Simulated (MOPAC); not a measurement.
Input file for MOPAC: PM3 on CH4O (SMILES CO).

```
PM3 1SCF PRECISE CHARGE=0 THREADS=1
CH4O

C     -0.37982261 1     0.26696467 1     3.58862546 1
O      0.50147967 1     0.31425943 1     2.45118975 1
H     -0.45193493 1    -0.74781753 1     3.98192167 1
H     -1.35441082 1     0.58679068 1     3.22981234 1
H     -0.02963102 1     0.95437059 1     4.35862588 1
H      1.39913243 1     0.08243689 1     2.71651623 1
```

It printed:

```
*******************************************************************************
 **                                                                           **
 **                              MOPAC v23.2.5                                **
 **                                                                           **
 *******************************************************************************
 ** MOPAC's Digital Object Identifier: https://doi.org/10.5281/zenodo.6511958 **
 **                                                                           **
 ** Please cite the open-source release paper for use of this MOPAC version:  **
 ** J. E. Moussa and J. J. P. Stewart (2026)                                  **
 ** MOPAC: An open-source semiempirical molecular orbital program             **
 ** J. Open Source Softw., 11(119), 8025, https://doi.org/10.21105/joss.08025 **
 *******************************************************************************

                              PM3 CALCULATION RESULTS

 *******************************************************************************
 *  PM3        - The PM3 Hamiltonian to be used
 *
 *
 *
 *                 CHARGE ON SYSTEM = 0
 *
 *
 *
 *  PRECISE    - TIGHTER CRITERIA TO BE USED
 *  1SCF       - DO 1 SCF AND THEN STOP
 *  THREADS=1  - MULTI-THREADING NOT USED
 *  T=         - A TIME OF 172800.0 SECONDS REQUESTED
 *  DUMP=N     - RESTART FILE WRITTEN EVERY 7200.0 SECONDS REQUESTED
 *******************************************************************************
PM3 1SCF PRECISE CHARGE=0 THREADS=1
 CH4O

   ATOM   CHEMICAL          X               Y               Z
  NUMBER   SYMBOL      (ANGSTROMS)     (ANGSTROMS)     (ANGSTROMS)

     1       C         -0.37982261  *   0.26696467  *   3.58862546  *
     2       O          0.50147967  *   0.31425943  *   2.45118975  *
     3       H         -0.45193493  *  -0.74781753  *   3.98192167  *
     4       H         -1.35441082  *   0.58679068  *   3.22981234  *
     5       H         -0.02963102  *   0.95437059  *   4.35862588  *
     6       H          1.39913243  *   0.08243689  *   2.71651623  *



          CARTESIAN COORDINATES

    NO.       ATOM           X           Y           Z

     1         C         -0.3798      0.2670      3.5886
     2         O          0.5015      0.3143      2.4512
     3         H         -0.4519     -0.7478      3.9819
     4         H         -1.3544      0.5868      3.2298
     5         H         -0.0296      0.9544      4.3586
     6         H          1.3991      0.0824      2.7165

  H: (PM3): J. J. P. STEWART, J. COMP. CHEM. 10, 209 (1989).
  C: (PM3): J. J. P. STEWART, J. COMP. CHEM. 10, 209 (1989).
  O: (PM3): J. J. P. STEWART, J. COMP. CHEM. 10, 209 (1989).

           Empirical Formula: C H4 O  =     6 atoms



      MOLECULAR POINT GROUP   :   Cs


      RHF CALCULATION, NO. OF DOUBLY OCCUPIED LEVELS = 7


 -------------------------------------------------------------------------------
 PM3 1SCF PRECISE CHARGE=0 THREADS=1
 CH4O



     1SCF WAS SPECIFIED, SO BFGS WAS NOT USED
     SCF FIELD WAS ACHIEVED


                              PM3 CALCULATION
                                                       MOPAC v23.2.5 Linux




          FINAL HEAT OF FORMATION =        -50.41098 KCAL/MOL =    -210.91953 KJ/MOL


          COSMO AREA              =         66.55 SQUARE ANGSTROMS
          COSMO VOLUME            =         47.61 CUBIC ANGSTROMS

          IONIZATION POTENTIAL    =         11.233334 EV
          HOMO LUMO ENERGIES (EV) =        -11.233  3.339
          NO. OF FILLED LEVELS    =          7
          MOLECULAR WEIGHT        =         32.0420         POINT GROUP:  Cs

          MOLECULAR DIMENSIONS (Angstroms)

            Atom       Atom       Distance
            H     6    H     4     2.84602
            O     2    H     5     1.84030
            H     3    O     2     1.56193


          SCF CALCULATIONS        =          1





   ATOM   CHEMICAL          X               Y               Z
  NUMBER   SYMBOL      (ANGSTROMS)     (ANGSTROMS)     (ANGSTROMS)

     1       C         -0.37982261  *   0.26696467  *   3.58862546  *
     2       O          0.50147967  *   0.31425943  *   2.45118975  *
     3       H         -0.45193493  *  -0.74781753  *   3.98192167  *
     4       H         -1.35441082  *   0.58679068  *   3.22981234  *
     5       H         -0.02963102  *   0.95437059  *   4.35862588  *
     6       H          1.39913243  *   0.08243689  *   2.71651623  *

                             CARTESIAN COORDINATES

   1    C       -0.379822610     0.266964670     3.588625460
   2    O        0.501479670     0.314259430     2.451189750
   3    H       -0.451934930    -0.747817530     3.981921670
   4    H       -1.354410820     0.586790680     3.229812340
   5    H       -0.029631020     0.954370590     4.358625880
   6    H        1.399132430     0.082436890     2.716516230


           Empirical Formula: C H4 O  =     6 atoms



      MOLECULAR POINT GROUP   :   Cs


                  EIGENVALUES
 -37.40771 -26.65835 -17.63962 -15.36224 -15.27780 -12.55520 -11.23333   3.33916
   3.83263   4.27956   4.36157   5.52715


              NET ATOMIC CHARGES AND DIPOLE CONTRIBUTIONS

  ATOM NO.   TYPE          CHARGE      No. of ELECS.   s-Pop       p-Pop
    1          C           0.073729        3.9263     1.12813     2.79814
    2          O          -0.325306        6.3253     1.81816     4.50715
    3          H           0.013367        0.9866     0.98663
    4          H           0.042536        0.9575     0.95746
    5          H           0.011534        0.9885     0.98847
    6          H           0.184140        0.8159     0.81586
 DIPOLE           X         Y         Z       TOTAL
 POINT-CHG.     0.012    -0.199     1.001     1.020
 HYBRID         0.398    -0.165     0.448     0.622
 SUM            0.410    -0.364     1.448     1.549


          ATOMIC ORBITAL ELECTRON POPULATIONS

     Atom    s        px        py        pz
    1  C   1.12813   0.93600   0.97129   0.89085
    2  O   1.81816   1.22966   1.93782   1.33967
    3  H   0.98663
    4  H   0.95746
    5  H   0.98847
    6  H   0.81586

 **********************
 *                    *
 * JOB ENDED NORMALLY *
 *                    *
 **********************




 == MOPAC DONE ==
```

The run finished.

Cost: around 0.010 core-seconds (rough).
